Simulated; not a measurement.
# Si2 (triplet): correlated methods under varied settings, part 2 of 2

Gaussian basis; the settings change from run to run.

### Step 10. CCSDT on UHF/cc-pVDZ

Contents of in.yaml:

```yaml
crystal:
  periodic: [false, false, false]
  atoms:
    - {symbol: Si, position_ang: [0.000000, 0.000000, 0.000000]}
    - {symbol: Si, position_ang: [0.000000, 0.000000, 2.286080]}
basis:
  gaussian: {orbitals: cc-pVDZ}
magnetization: {spin_polarized: true, initial_magnetization: 2}
correlation: {method: ccsdt, electrons: valence}
```

The run is started by

```console
> dft run in.yaml --threads 1 --pin off --events-out ev --progress --plain --max-ram 2393MiB
```

The program printed:

```text
Functional definition: HF
  name "HF"
  cite "Fock, Z. Phys. 61, 126 (1930) doi:10.1007/BF01340294"
  parent pbe
  exchange = exact_x
  correlation = 0
659 factors; integrals over basis functions are off by at most 1.3e-7 eV
mean field evaluation 1: about -15720.4770 eV, gradient 4.3e0 eV
mean field evaluation 2: about -15720.6186 eV, gradient 4.4e0 eV
mean field evaluation 4: about -15720.9689 eV, gradient 3.6e-1 eV
mean field evaluation 8: about -15720.9741 eV, gradient 9.1e-5 eV
mean field evaluation 16: about -15720.9741 eV, gradient 2.3e-4 eV
mean field evaluation 32: about -15720.9773 eV, gradient 3.8e-1 eV
mean field evaluation 64: about -15721.2685 eV, gradient 2.2e-1 eV
mean field evaluation 96: about -15721.0456 eV, gradient 3.2e0 eV
mean field evaluation 128: about -15721.6254 eV, gradient 1.3e-1 eV
mean field evaluation 160: about -15718.0423 eV, gradient 3.7e0 eV
mean field evaluation 192: about -15720.1922 eV, gradient 3.8e-3 eV
mean field evaluation 224: about -15718.2192 eV, gradient 2.7e0 eV
mean field evaluation 256: about -15718.9404 eV, gradient 6.6e0 eV
mean field evaluation 288: about -15720.9741 eV, gradient 3.8e-3 eV
mean field evaluation 320: about -15720.2078 eV, gradient 2.9e-1 eV
mean field evaluation 352: about -15719.5833 eV, gradient 7.8e-3 eV
mean field evaluation 384: about -15718.4123 eV, gradient 1.8e-1 eV
mean field evaluation 416: about -15718.2366 eV, gradient 4.8e-4 eV
mean field evaluation 448: about -15718.0952 eV, gradient 2.5e-3 eV
mean field evaluation 480: about -15717.9094 eV, gradient 3.5e-2 eV
mean field evaluation 512: about -15717.6323 eV, gradient 1.6e0 eV
mean field evaluation 544: about -15717.3152 eV, gradient 7.7e0 eV
mean field evaluation 576: about -15720.1922 eV, gradient 9.3e-3 eV
mean field evaluation 608: about -15720.2093 eV, gradient 7.9e-2 eV
mean field evaluation 640: about -15718.6750 eV, gradient 3.7e-2 eV
mean field evaluation 672: about -15718.0728 eV, gradient 1.8e-4 eV
mean field evaluation 704: about -15718.0725 eV, gradient 5.3e-2 eV
mean field evaluation 736: about -15718.2366 eV, gradient 8.3e-4 eV
mean field evaluation 768: about -15718.0952 eV, gradient 7.5e-3 eV
mean field -15721.62792662 eV, -577.7591698012 hartree, gradient 4.0e-7 eV, S^2 2.014886; 20 other end points of the search recorded, 0 dependent functions left out
determinant -15721.62792662 eV, -577.7591698012 hartree, with singles and doubles -15726.00225796 eV, -577.9199235130 hartree
determinant -15721.27006216 eV, -577.7460185247 hartree, with singles and doubles -15725.75062299 eV, -577.9106760982 hartree
determinant -15720.97408570 eV, -577.7351415906 hartree, with singles and doubles -15725.80437905 eV, -577.9126515969 hartree
determinant -15720.20943790 eV, -577.7070413020 hartree, with singles and doubles -15723.95257096 eV, -577.8445989049 hartree
determinant -15720.19224652 eV, -577.7064095305 hartree, with singles and doubles -15724.06344561 eV, -577.8486734732 hartree
determinant -15719.58328140 eV, -577.6840304751 hartree, with singles and doubles -15723.60773796 eV, -577.8319265258 hartree
determinant -15718.67519048 eV, -577.6506587494 hartree, with singles and doubles -15722.99116020 eV, -577.8092677110 hartree
determinant -15718.41377777 eV, -577.6410520094 hartree, with singles and doubles -15723.26371526 eV, -577.8192839248 hartree
determinant -15718.23657082 eV, -577.6345397741 hartree, with singles and doubles -15723.02678059 eV, -577.8105767364 hartree
determinant -15721.62792662 eV, -577.7591698012 hartree, with singles and doubles -15726.00215394 eV, -577.9199196901 hartree
determinant -15721.27006216 eV, -577.7460185247 hartree, with singles and doubles -15725.77101276 eV, -577.9114254085 hartree
determinant -15720.97408570 eV, -577.7351415906 hartree, with singles and doubles -15725.80421949 eV, -577.9126457334 hartree
10 core orbitals not correlated: weight in the atoms' cores, before any rotation towards them, 1.000 or more for the frozen orbitals, at most 0.000 for the correlated occupied ones
reference -15721.62792662 eV, -577.7591698012 hartree; 5, 3 occupied and 21, 23 virtual orbitals, 659 factors
second order -3.48957802 eV of doubles, -0.00000000 eV of singles
cycle   1  -4.09312580 eV  change   -6.0e-1 eV  update   9.2e-2
cycle   2  -4.54105441 eV  change   -4.5e-1 eV  update   4.4e-2
cycle   3  -4.61334148 eV  change   -7.2e-2 eV  update   1.7e-2
cycle   4  -4.61677621 eV  change   -3.4e-3 eV  update   7.0e-3
cycle   5  -4.62255047 eV  change   -5.8e-3 eV  update   2.7e-3
cycle   6  -4.62221754 eV  change    3.3e-4 eV  update   1.3e-3
cycle   7  -4.62182884 eV  change    3.9e-4 eV  update   4.5e-4
cycle   8  -4.62222734 eV  change   -4.0e-4 eV  update   2.0e-4
cycle   9  -4.62228711 eV  change   -6.0e-5 eV  update   7.2e-5
cycle  10  -4.62218913 eV  change    9.8e-5 eV  update   3.0e-5
cycle  11  -4.62219937 eV  change   -1.0e-5 eV  update   1.4e-5
cycle  12  -4.62220977 eV  change   -1.0e-5 eV  update   6.9e-6
cycle  13  -4.62221906 eV  change   -9.3e-6 eV  update   3.0e-6
cycle  14  -4.62221890 eV  change    1.6e-7 eV  update   1.4e-6
cycle  15  -4.62221703 eV  change    1.9e-6 eV  update   7.1e-7
cycle  16  -4.62221679 eV  change    2.4e-7 eV  update   2.9e-7
Total energy: -15726.25014341 eV, -577.9290331352 hartree
```

Run time: 5.5 s. Hardware: 1 thread of Arm Neoverse V2, shared host.

From the report: ⟨S²⟩ of the determinant 2.015 (pure triplet: 2.00); correlation -4.6222 eV; T1 0.019; largest double amplitude 0.12.

### Step 11. The runs in one table

Where basis and cores are those of an earlier UCCSDT(Q)/cc-pVDZ run (-15726.2666 eV), and the state is the same kind, the miss against it is given.

```
                                                                level         correlated  functions  energy (eV)  from UCCSDT(Q) (meV)    time
                                                           HF/cc-pVDZ                            36  -15721.5400                4726.6  0.39 s
                                                   CASCI(4,3)/cc-pVDZ                            36  -15721.5400                4726.6  0.69 s
                                                           HF/cc-pVDZ                            36  -15721.5400                4726.6  0.48 s
                                                   MP2 on UHF/cc-pVDZ  outside noble gas         36  -15725.1175                1149.1  0.81 s
MRCISD+Q(2,3)/cc-pVDZ (mean of several states, beside a point charge)            valence         36  -15724.9350                        0.84 s
                               CCSD(T) on UHF/STO-3G (relativity set)                all         18  -15565.5045                        0.72 s
                                                    MP2 on ROHF/6-31G  outside noble gas         26  -15721.4707                        0.45 s
                    CASSCF(6,4)/6-31++G** (lowest root of an average)                            46  -15720.4474                         4.2 s
                                                 CCSDT on UHF/cc-pVDZ            valence         36  -15726.2501                  16.4   5.5 s
```

### Step 12. Results

What follows sums up all 2 parts.

| quantity | value |
| --- | --- |
| runs | 9 |
| quickest | HF/cc-pVDZ, 0.39 s |
| slowest | CCSDT on UHF/cc-pVDZ, 5.5 s |

What this shows: Total energies in different bases, with other cores or another treatment of relativity can't be set against each other. CCSDT on UHF/cc-pVDZ took 14 times as long as HF/cc-pVDZ; the jobs differ in more than the method. Among the correlated runs with a miss given, it spans +16 to +1149 meV. Hartree-Fock, CASSCF and CASCI lack dynamic correlation by design.
